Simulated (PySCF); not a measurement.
# SF5 radical: a look at the electrons, part 2 of 3

Aim: take SF5 radical and analyse its density (charges, bond critical points, surface potential), see where an electron leaves and enters and measure its response to a uniform field.

PySCF 2.14.0; Gaussian basis, gas phase. Earlier steps stand in the parts before.

## Step 4: Removing and adding an electron (PBE0/6-311g**)

The input, input.py:

```python
import numpy as np
from pyscf import gto, scf, dft
from pyscf.scf import atom_ks, atom_hf
from scipy.linalg import block_diag

def solve(mol, dm0=None, hcore=None):
    mf = (dft.UKS if mol.spin else dft.RKS)(mol, xc='pbe0')
    mf.grids.level = 3
    mf = mf.density_fit(auxbasis='def2-universal-jkfit')
    mf.conv_tol, mf.max_cycle = 1e-8, 80
    if hcore is not None:
        mf.get_hcore = lambda *args: hcore
    mf.kernel(dm0)
    if not mf.converged:
        mf = mf.newton().run(mf.mo_coeff, mf.mo_occ, max_cycle=30)
    assert mf.converged, 'SCF not converged'
    return mf

mol = gto.M(atom='''
F     -1.25894    -1.13936    -0.27390
S     -0.00027    -0.00012    -0.19271
F     -1.14024     1.25777    -0.27534
F      1.13901    -1.25880    -0.27574
F      0.00220     0.00146     1.44410
F      1.25845     1.13914    -0.27652
''', basis='6-311g**', charge=0, spin=1, verbose=4)
mf = solve(mol)
out = dict(e0=mf.e_tot, dm0=mf.make_rdm1(), c=mf.mo_coeff, occ=mf.mo_occ, eps=mf.mo_energy)
for name, dq, spin in [('cation', 1, 0), ('anion', -1, 0)]:
    ion = mol.copy().set(charge=mol.charge + dq, spin=spin).build()
    mi = solve(ion)
    if spin and dq > 0 and mol.nao < 130:
        c, _, stable, _ = mi.stability(return_status=True)
        if not stable:
            mi = solve(ion, mi.make_rdm1(c, mi.mo_occ))
    print(name, 'vertical energy change / eV', (mi.e_tot - mf.e_tot) * 27.211386)
    out.update({'e_' + name: mi.e_tot, 'dm_' + name: mi.make_rdm1(), 's2_' + name: mi.spin_square()[0], 'eps_' + name: mi.mo_energy, 'occ_' + name: mi.mo_occ})
# spherically averaged free atoms, for the promolecule
atm = atom_ks.get_atm_nrks(mol, xc='pbe0')
pro = block_diag(*[(atm[a[0]][2] * atm[a[0]][3]) @ atm[a[0]][2].T for a in mol._atom])
np.savez('result.npz', pro=pro, **out)
```

On the command line:

```sh
> OMP_NUM_THREADS=1 python input.py
```

The log of the run:

```text
[ENV] PYSCF_TMPDIR <dir>
[ENV] PYSCF_MAX_MEMORY 1650
[INPUT] verbose = 4
[INPUT] num. atoms = 6
[INPUT] num. electrons = 61
[INPUT] charge = 0
[INPUT] spin (= nelec alpha-beta = 2S) = 1
[INPUT] symmetry False subgroup None
[INPUT] Mole.unit = angstrom
[INPUT] Symbol           X                Y                Z      unit          X                Y                Z       unit  Magmom
[INPUT]  1 F     -1.258940000000  -1.139360000000  -0.273900000000 AA   -2.379051807260  -2.153078357284  -0.517595985518 Bohr   0.0
[INPUT]  2 S     -0.000270000000  -0.000120000000  -0.192710000000 AA   -0.000510226054  -0.000226767135  -0.364169121465 Bohr   0.0
[INPUT]  3 F     -1.140240000000   1.257770000000  -0.275340000000 AA   -2.154741316274   2.376840827694  -0.520317191138 Bohr   0.0
[INPUT]  4 F      1.139010000000  -1.258800000000  -0.275740000000 AA    2.152416953141  -2.378787245602  -0.521073081588 Bohr   0.0
[INPUT]  5 F      0.002200000000   0.001460000000   1.444100000000 AA    0.004157397474   0.002759000142   2.728953496484 Bohr   0.0
[INPUT]  6 F      1.258450000000   1.139140000000  -0.276520000000 AA    2.378125841459   2.152662617537  -0.522547067965 Bohr   0.0

nuclear repulsion = 393.501720782141
number of shells = 52
number of NR pGTOs = 200
number of NR cGTOs = 116
basis = 6-311g**
ecp = {}

******** <class 'pyscf.df.df_jk.DFUKS'> ********
method = DFUKS
initial guess = minao
damping factor = 0
level_shift factor = 0
DIIS = <class 'pyscf.scf.diis.CDIIS'>
diis_start_cycle = 1
diis_space = 8
diis_damp = 0
SCF conv_tol = 1e-08
SCF conv_tol_grad = None
SCF max_cycles = 80
direct_scf = False
number electrons alpha = 31  beta = 30
XC library pyscf.dft.libxc version 7.0.0
    S. Lehtola, C. Steigemann, M. J.T. Oliveira, and M. A.L. Marques.,  SoftwareX 7, 1–5 (2018)
XC functionals = pbe0
    C. Adamo and V. Barone.,  J. Chem. Phys. 110, 6158 (1999)
    M. Ernzerhof and G. E. Scuseria.,  J. Chem. Phys. 110, 5029 (1999)
radial grids:
    Treutler-Ahlrichs [JCP 102, 346 (1995); DOI:10.1063/1.469408] (M4) radial grids

becke partition: Becke, JCP 88, 2547 (1988); DOI:10.1063/1.454033
pruning grids: <function nwchem_prune at 0x7d3291937600>
grids dens level: 3
symmetrized grids: False
atomic radii adjust function: <function treutler_atomic_radii_adjust at 0x7d3291937ba0>
small_rho_cutoff = 0
Set gradient conv threshold to 0.0001
tot grids = 90192
******** <class 'pyscf.df.df.DF'> ********
auxbasis = def2-universal-jkfit
init E= -897.475389870268
[... the frontier-level lines of each cycle are left out ...]


cycle= 1 E= -896.457727819607  delta_E= 1.02  |g|= 0.932  |ddm|= 1.75
cycle= 2 E= -895.799753160153  delta_E= 0.658  |g|= 1.74  |ddm|= 1.61
cycle= 3 E= -896.772844799139  delta_E= -0.973  |g|= 0.066  |ddm|= 0.961
cycle= 4 E= -896.7724325194  delta_E= 0.000412  |g|= 0.0826  |ddm|= 0.0769
cycle= 5 E= -896.774472108265  delta_E= -0.00204  |g|= 0.0083  |ddm|= 0.0404
cycle= 6 E= -896.774508618935  delta_E= -3.65e-05  |g|= 0.0028  |ddm|= 0.00819
cycle= 7 E= -896.774515647642  delta_E= -7.03e-06  |g|= 0.000922  |ddm|= 0.00549
cycle= 8 E= -896.774516272922  delta_E= -6.25e-07  |g|= 0.000232  |ddm|= 0.00126
cycle= 9 E= -896.774516328179  delta_E= -5.53e-08  |g|= 0.000218  |ddm|= 0.000452
cycle= 10 E= -896.774516346933  delta_E= -1.88e-08  |g|= 8.39e-05  |ddm|= 0.000181
cycle= 11 E= -896.774516351602  delta_E= -4.67e-09  |g|= 2.93e-05  |ddm|= 0.000119
Extra cycle  E= -896.774516351298  delta_E= 3.04e-10  |g|= 4.83e-05  |ddm|= 4.86e-05
converged SCF energy = -896.774516351298  <S^2> = 0.75780922  2S+1 = 2.007794

******** <class 'pyscf.df.df_jk.DFRKS'> ********
method = DFRKS
initial guess = minao
damping factor = 0
level_shift factor = 0
DIIS = <class 'pyscf.scf.diis.CDIIS'>
diis_start_cycle = 1
diis_space = 8
diis_damp = 0
SCF conv_tol = 1e-08
SCF conv_tol_grad = None
SCF max_cycles = 80
direct_scf = False
XC library pyscf.dft.libxc version 7.0.0
    S. Lehtola, C. Steigemann, M. J.T. Oliveira, and M. A.L. Marques.,  SoftwareX 7, 1–5 (2018)
XC functionals = pbe0
    C. Adamo and V. Barone.,  J. Chem. Phys. 110, 6158 (1999)
    M. Ernzerhof and G. E. Scuseria.,  J. Chem. Phys. 110, 5029 (1999)
radial grids:
    Treutler-Ahlrichs [JCP 102, 346 (1995); DOI:10.1063/1.469408] (M4) radial grids

becke partition: Becke, JCP 88, 2547 (1988); DOI:10.1063/1.454033
pruning grids: <function nwchem_prune at 0x7d3291937600>
grids dens level: 3
symmetrized grids: False
atomic radii adjust function: <function treutler_atomic_radii_adjust at 0x7d3291937ba0>
small_rho_cutoff = 0
Set gradient conv threshold to 0.0001
Initial guess from minao.
tot grids = 90192
******** <class 'pyscf.df.df.DF'> ********
auxbasis = def2-universal-jkfit
init E= -897.475389870268
cycle= 1 E= -895.852208320137  delta_E= 1.62  |g|= 1.47  |ddm|= 2.26
cycle= 2 E= -894.663699622968  delta_E= 1.19  |g|= 3.14  |ddm|= 2.81
cycle= 3 E= -896.305459496927  delta_E= -1.64  |g|= 0.164  |ddm|=  1.7
cycle= 4 E= -896.30849985748  delta_E= -0.00304  |g|= 0.0981  |ddm|= 0.13
cycle= 5 E= -896.309675937919  delta_E= -0.00118  |g|= 0.0384  |ddm|= 0.0575
cycle= 6 E= -896.309895944448  delta_E= -0.00022  |g|= 0.00284  |ddm|= 0.019
cycle= 7 E= -896.309897316353  delta_E= -1.37e-06  |g|= 0.00205  |ddm|= 0.00327
cycle= 8 E= -896.309897828992  delta_E= -5.13e-07  |g|= 0.00116  |ddm|= 0.00161
cycle= 9 E= -896.309898067011  delta_E= -2.38e-07  |g|= 0.000171  |ddm|= 0.000671
cycle= 10 E= -896.309898069303  delta_E= -2.29e-09  |g|= 0.000168  |ddm|= 0.000194
cycle= 11 E= -896.309898074814  delta_E= -5.51e-09  |g|= 1.61e-05  |ddm|= 0.000122
Extra cycle  E= -896.309898074778  delta_E= 3.57e-11  |g|= 2.76e-05  |ddm|= 3.13e-05
converged SCF energy = -896.309898074778
cation vertical energy change / eV 12.642907265016083

******** <class 'pyscf.df.df_jk.DFRKS'> ********
method = DFRKS
initial guess = minao
damping factor = 0
level_shift factor = 0
DIIS = <class 'pyscf.scf.diis.CDIIS'>
diis_start_cycle = 1
diis_space = 8
diis_damp = 0
SCF conv_tol = 1e-08
SCF conv_tol_grad = None
SCF max_cycles = 80
direct_scf = False
XC library pyscf.dft.libxc version 7.0.0
    S. Lehtola, C. Steigemann, M. J.T. Oliveira, and M. A.L. Marques.,  SoftwareX 7, 1–5 (2018)
XC functionals = pbe0
    C. Adamo and V. Barone.,  J. Chem. Phys. 110, 6158 (1999)
    M. Ernzerhof and G. E. Scuseria.,  J. Chem. Phys. 110, 5029 (1999)
radial grids:
    Treutler-Ahlrichs [JCP 102, 346 (1995); DOI:10.1063/1.469408] (M4) radial grids

becke partition: Becke, JCP 88, 2547 (1988); DOI:10.1063/1.454033
pruning grids: <function nwchem_prune at 0x7d3291937600>
grids dens level: 3
symmetrized grids: False
atomic radii adjust function: <function treutler_atomic_radii_adjust at 0x7d3291937ba0>
small_rho_cutoff = 0
Set gradient conv threshold to 0.0001
tot grids = 90192
******** <class 'pyscf.df.df.DF'> ********
auxbasis = def2-universal-jkfit
init E= -897.475389870268
cycle= 1 E= -896.643272370583  delta_E= 0.832  |g|= 1.29  |ddm|= 2.67
cycle= 2 E= -896.224413584707  delta_E= 0.419  |g|= 2.12  |ddm|= 1.79
cycle= 3 E= -896.902024814818  delta_E= -0.678  |g|= 0.098  |ddm|=  1.2
cycle= 4 E= -896.902950931689  delta_E= -0.000926  |g|= 0.0731  |ddm|= 0.11
cycle= 5 E= -896.903655990178  delta_E= -0.000705  |g|= 0.0165  |ddm|= 0.0414
cycle= 6 E= -896.903707610964  delta_E= -5.16e-05  |g|= 0.00151  |ddm|= 0.0185
cycle= 7 E= -896.90370793597  delta_E= -3.25e-07  |g|= 0.000205  |ddm|= 0.000883
cycle= 8 E= -896.903707942265  delta_E= -6.3e-09  |g|= 9.29e-05  |ddm|= 0.000333
Extra cycle  E= -896.903707941118  delta_E= 1.15e-09  |g|= 0.00013  |ddm|= 0.000168
converged SCF energy = -896.903707941118
anion vertical energy change / eV -3.5154822185529295
Spherically averaged atomic KS for {'S', 'F'}

******** <class 'pyscf.scf.atom_ks.AtomSphAverageRKS'> ********
method = AtomSphAverageRKS
initial guess = vsap
damping factor = 0
level_shift factor = 0
diis_start_cycle = 1
diis_space = 12
SCF conv_tol = 1e-09
SCF conv_tol_grad = None
SCF max_cycles = 50
direct_scf = True
direct_scf_tol = 1e-13
XC library pyscf.dft.libxc version 7.0.0
    S. Lehtola, C. Steigemann, M. J.T. Oliveira, and M. A.L. Marques.,  SoftwareX 7, 1–5 (2018)
XC functionals = pbe0
    C. Adamo and V. Barone.,  J. Chem. Phys. 110, 6158 (1999)
    M. Ernzerhof and G. E. Scuseria.,  J. Chem. Phys. 110, 5029 (1999)
radial grids:
    Treutler-Ahlrichs [JCP 102, 346 (1995); DOI:10.1063/1.469408] (M4) radial grids

becke partition: Becke, JCP 88, 2547 (1988); DOI:10.1063/1.454033
pruning grids: <function nwchem_prune at 0x7d3291937600>
grids dens level: 3
symmetrized grids: False
atomic radii adjust function: <function treutler_atomic_radii_adjust at 0x7d3291937ba0>
User specified grid scheme (100, 434)
small_rho_cutoff = 0
Set gradient conv threshold to 3.16228e-05
tot grids = 25232
init E= 293.949109622151
cycle= 1 E= 293.945476191767  delta_E= -0.00363  |g|=    0  |ddm|= 0.0798
cycle= 2 E= 293.945466304406  delta_E= -9.89e-06  |g|=    0  |ddm|= 0.0124
cycle= 3 E= 293.945435142325  delta_E= -3.12e-05  |g|=    0  |ddm|= 0.00693
cycle= 4 E= 293.945435089093  delta_E= -5.32e-08  |g|=    0  |ddm|= 0.00106
cycle= 5 E= 293.945434874583  delta_E= -2.15e-07  |g|=    0  |ddm|= 0.000554
cycle= 6 E= 293.945434874427  delta_E= -1.56e-10  |g|=    0  |ddm|= 5.88e-05
Extra cycle  E= 293.945434874303  delta_E= -1.24e-10  |g|=    0  |ddm|= 5.44e-05
Atomic HF for atom  F  converged. SCF energy = 293.945434874303

******** <class 'pyscf.scf.atom_ks.AtomSphAverageRKS'> ********
method = AtomSphAverageRKS
initial guess = vsap
damping factor = 0
level_shift factor = 0
diis_start_cycle = 1
diis_space = 12
SCF conv_tol = 1e-09
SCF conv_tol_grad = None
SCF max_cycles = 50
direct_scf = True
direct_scf_tol = 1e-13
XC library pyscf.dft.libxc version 7.0.0
    S. Lehtola, C. Steigemann, M. J.T. Oliveira, and M. A.L. Marques.,  SoftwareX 7, 1–5 (2018)
XC functionals = pbe0
    C. Adamo and V. Barone.,  J. Chem. Phys. 110, 6158 (1999)
    M. Ernzerhof and G. E. Scuseria.,  J. Chem. Phys. 110, 5029 (1999)
radial grids:
    Treutler-Ahlrichs [JCP 102, 346 (1995); DOI:10.1063/1.469408] (M4) radial grids

becke partition: Becke, JCP 88, 2547 (1988); DOI:10.1063/1.454033
pruning grids: <function nwchem_prune at 0x7d3291937600>
grids dens level: 3
symmetrized grids: False
atomic radii adjust function: <function treutler_atomic_radii_adjust at 0x7d3291937ba0>
User specified grid scheme (100, 434)
small_rho_cutoff = 0
Set gradient conv threshold to 3.16228e-05
tot grids = 23744
init E= -4.36147341634495
cycle= 1 E= -4.36766909796557  delta_E= -0.0062  |g|=    0  |ddm|= 0.137
cycle= 2 E= -4.36788133405895  delta_E= -0.000212  |g|=    0  |ddm|= 0.0536
cycle= 3 E= -4.36799796215445  delta_E= -0.000117  |g|=    0  |ddm|= 0.0309
cycle= 4 E= -4.36800682814197  delta_E= -8.87e-06  |g|=    0  |ddm|= 0.0139
cycle= 5 E= -4.36801317880321  delta_E= -6.35e-06  |g|=    0  |ddm|= 0.00698
cycle= 6 E= -4.36801343719384  delta_E= -2.58e-07  |g|=    0  |ddm|= 0.00239
cycle= 7 E= -4.36801362204017  delta_E= -1.85e-07  |g|=    0  |ddm|= 0.00119
cycle= 8 E= -4.36801362956447  delta_E= -7.52e-09  |g|=    0  |ddm|= 0.000407
cycle= 9 E= -4.36801363494504  delta_E= -5.38e-09  |g|=    0  |ddm|= 0.000204
cycle= 10 E= -4.36801363516378  delta_E= -2.19e-10  |g|=    0  |ddm|= 6.95e-05
Extra cycle  E= -4.36801363525882  delta_E= -9.5e-11  |g|=    0  |ddm|= 4.58e-05
Atomic HF for atom  S  converged. SCF energy = -4.36801363525882
```

Wall time 36 s (1 thread of Intel Xeon Platinum 8259CL at 2.50GHz (Skylake/Cascade Lake), shared host); peak memory 0.55 GiB.

[end of part 2 of 3]
